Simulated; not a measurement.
Task: YN (rock salt, space group No. 225) is relaxed with plane-wave PAW PBE. What lattice parameters of the conventional cell result?

Result: a = 4.906 Å.

Task: Is it a metal or does it have a gap at this level?

Result: A gap of 0.21 eV, indirect.

Measured, for comparison: a (Å) 4.877 [temperature not stated; as given in G. Soto, M.G. Moreno-Armenta, A. Reyes-Serrato, Computational Materials Science (2007), arXiv:cond-mat/0703568] against 4.906. The calculation is for a static lattice.

Space group Fm-3m (rock salt). The cell was relaxed with PBE under the symmetry of its start. The run is not spin-polarised. Scalar-relativistic: spin–orbit coupling is off unless named, which matters more the heavier the elements.

Potentials: the earlier of the program's two PAW sets.
